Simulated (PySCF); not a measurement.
# CH3 (methyl radical) at UPBE/cc-pVTZ

Aim: the energy change on altering one bond length of CH3 (methyl radical) at UPBE/cc-pVTZ, from 2 runs. 

The results are computed with PySCF 2.14.0.

4 further runs of the same task are left out: 4 set aside as unsound or not needed. Runs told in other sessions of the task aren't counted.

### Step 1. The structure to begin with

CH3 has 4 atoms, charge 0, and is taken as a doublet. As SMILES, `[CH3]`. Geometry: relaxed at PBE0-D4/def2-TZVP.

Bond lengths: C1–H2 1.080 Å, C1–H3 1.080 Å, C1–H4 1.080 Å. Angles: H2–C1–H3 120.0°, H2–C1–H4 120.0°, H3–C1–H4 120.0°.

### Step 2. A single-point energy at UPBE/cc-pVTZ

Contents of job.py:

```python
from pyscf import gto, dft

molecule = gto.M(
    atom=[
    ('C', (-0.000000, -0.000000, 0.000000)),
    ('H', (0.091200, 0.901900, 0.587200)),
    ('H', (-0.883200, -0.167600, -0.598700)),
    ('H', (0.792000, -0.734300, 0.011400)),
],
    basis='cc-pvtz',
    verbose=3,
    spin=1,
    max_memory=1860,
)

mf = dft.UKS(molecule)
mf.xc = 'pbe'
mf.conv_tol = 1e-10
mf.grids.level = 5
mf.kernel()
if not mf.converged:
    mf = mf.newton().run(mf.mo_coeff, mf.mo_occ)

e_final = mf.e_tot
print('Final energy', e_final)
```

Started as:

```
$ OMP_NUM_THREADS=1 python job.py
```

Standard output:

```text
converged SCF energy = -39.7876215282129  <S^2> = 0.75373036  2S+1 = 2.0037269
Final energy -39.78762152821288
```

It took 5.7 s on 1 thread of Arm Neoverse V2, shared host; peak memory 0.34 GiB.

### Step 3. The distorted shape at the same level

Contents of input.py:

```python
from pyscf import gto, dft

mol = gto.Mole()
mol.atom = '''
C      1.335135     0.253361     0.905056
H      1.507478     1.957705     2.014703
H     -1.669006    -0.316718    -1.131379
H      2.831798    -1.134265     0.926599
'''
mol.basis = 'cc-pvtz'
mol.charge = 0
mol.verbose = 4
mol.max_memory = 1860
mol.unit = 'bohr'
mol.spin = 1
mol.build()

mf = dft.UKS(mol)
mf.xc = 'pbe'
mf.grids.level = 5
mf.conv_tol = 1e-10
mf.kernel()
if not mf.converged:
    mf = mf.newton().run(mf.mo_coeff, mf.mo_occ)

etot = mf.e_tot
print('E(%s) = %.9f' % ('PBE', etot))
```

Started as:

```
$ OMP_NUM_THREADS=1 python input.py
```

Standard output:

```text
PySCF version 2.14.0

[INPUT] num. atoms = 4
[INPUT] num. electrons = 9
[INPUT] charge = 0
[INPUT] spin (= nelec alpha-beta = 2S) = 1
[INPUT] symmetry False subgroup None
[INPUT] Mole.unit = bohr
[INPUT] Symbol           X                Y                Z      unit          X                Y                Z       unit  Magmom
[INPUT]  1 C      0.706523015502   0.134072867336   0.478935009806 AA    1.335135000000   0.253361000000   0.905056000000 Bohr   0.0
[INPUT]  2 H      0.797723003563   1.035972871704   1.066134914372 AA    1.507478000000   1.957705000000   2.014703000000 Bohr   0.0
[INPUT]  3 H     -0.883199940089  -0.167599947888  -0.598699983713 AA   -1.669006000000  -0.316718000000  -1.131379000000 Bohr   0.0
[INPUT]  4 H      1.498522967529  -0.600227189144   0.490335074461 AA    2.831798000000  -1.134265000000   0.926599000000 Bohr   0.0

nuclear repulsion = 8.19408738440541
number of shells = 27
number of NR pGTOs = 90
number of NR cGTOs = 72
basis = cc-pvtz
ecp = {}

******** <class 'pyscf.dft.uks.UKS'> ********
method = UKS
initial guess = minao
damping factor = 0
level_shift factor = 0
DIIS = <class 'pyscf.scf.diis.CDIIS'>
diis_start_cycle = 1
diis_space = 8
diis_damp = 0
SCF conv_tol = 1e-10
SCF conv_tol_grad = None
SCF max_cycles = 50
direct_scf = True
direct_scf_tol = 1e-13
number electrons alpha = 5  beta = 4
XC library pyscf.dft.libxc version 7.0.0
    S. Lehtola, C. Steigemann, M. J.T. Oliveira, and M. A.L. Marques.,  SoftwareX 7, 1–5 (2018)
XC functionals = pbe
    J. P. Perdew, K. Burke, and M. Ernzerhof.,  Phys. Rev. Lett. 77, 3865 (1996)
    J. P. Perdew, K. Burke, and M. Ernzerhof.,  Phys. Rev. Lett. 78, 1396 (1997)
    J. P. Perdew, K. Burke, and M. Ernzerhof.,  Phys. Rev. Lett. 77, 3865 (1996)
    J. P. Perdew, K. Burke, and M. Ernzerhof.,  Phys. Rev. Lett. 78, 1396 (1997)
radial grids:
    Treutler-Ahlrichs [JCP 102, 346 (1995); DOI:10.1063/1.469408] (M4) radial grids

becke partition: Becke, JCP 88, 2547 (1988); DOI:10.1063/1.454033
pruning grids: <function nwchem_prune>
grids dens level: 5
symmetrized grids: False
atomic radii adjust function: <function treutler_atomic_radii_adjust>
small_rho_cutoff = 0
Set gradient conv threshold to 1e-05
tot grids = 113600
init E= -39.452975318804
[... the frontier-level lines of each cycle are left out ...]


cycle= 1 E= -39.6289982878372  delta_E= -0.176  |g|= 0.183  |ddm|= 0.78
cycle= 2 E= -39.4824123055436  delta_E= 0.147  |g|= 0.426  |ddm|= 0.477
cycle= 3 E= -39.6574686183342  delta_E= -0.175  |g|= 0.0286  |ddm|= 0.377
cycle= 4 E= -39.6585155116421  delta_E= -0.00105  |g|= 0.00704  |ddm|= 0.0356
cycle= 5 E= -39.6586815501469  delta_E= -0.000166  |g|= 0.00505  |ddm|= 0.0155
cycle= 6 E= -39.6588449034827  delta_E= -0.000163  |g|= 0.00303  |ddm|= 0.0199
cycle= 7 E= -39.6589561818335  delta_E= -0.000111  |g|= 0.000678  |ddm|= 0.0305
cycle= 8 E= -39.6589581670917  delta_E= -1.99e-06  |g|= 0.00029  |ddm|= 0.00406
cycle= 9 E= -39.6589582799474  delta_E= -1.13e-07  |g|= 9.97e-05  |ddm|= 0.00053
cycle= 10 E= -39.6589582956102  delta_E= -1.57e-08  |g|= 6.43e-06  |ddm|= 0.000215
cycle= 11 E= -39.6589582956557  delta_E= -4.55e-11  |g|= 8.1e-07  |ddm|= 1.07e-05
Extra cycle  E= -39.6589582956566  delta_E= -9.38e-13  |g|= 3.28e-07  |ddm|= 1.33e-06
converged SCF energy = -39.6589582956566  <S^2> = 0.81170991  2S+1 = 2.0607862
E(PBE) = -39.658958296
```

Wall time 7.2 s (1 thread of Arm Neoverse V2, shared host); peak memory 0.35 GiB.

### Step 4. Results

Level: UPBE/cc-pVTZ.

| quantity | value |
| --- | --- |
| first shape: total energy | -39.78762 Eh |
| first shape: dipole moment | 0.00 D |
| first shape: HOMO energy (highest over α and β) | -5.34 eV |
| first shape: LUMO energy (lowest over α and β) | -2.78 eV |
| first shape: ⟨S²⟩ | 0.754 |
| distorted shape: total energy | -39.65896 Eh |
| distorted shape: dipole moment | 0.52 D |
| distorted shape: HOMO energy (highest over α and β) | -5.59 eV |
| distorted shape: LUMO energy (lowest over α and β) | -3.08 eV |
| distorted shape: ⟨S²⟩ | 0.812 |
| energy change with the C1–H3 bond stretched from 1.080 to 1.944 Å | 3.501 eV |

With the C1–H3 bond stretched from 1.080 to 1.944 Å the energy rises by 3.50 eV (81 kcal/mol). The first shape isn't relaxed at this level, so the change isn't measured from a minimum. Mulliken charges (first shape) run from -0.37 on C1 to +0.12 on H2; they depend strongly on the basis. Mulliken charges (distorted shape) run from -0.31 on C1 to +0.14 on H2.
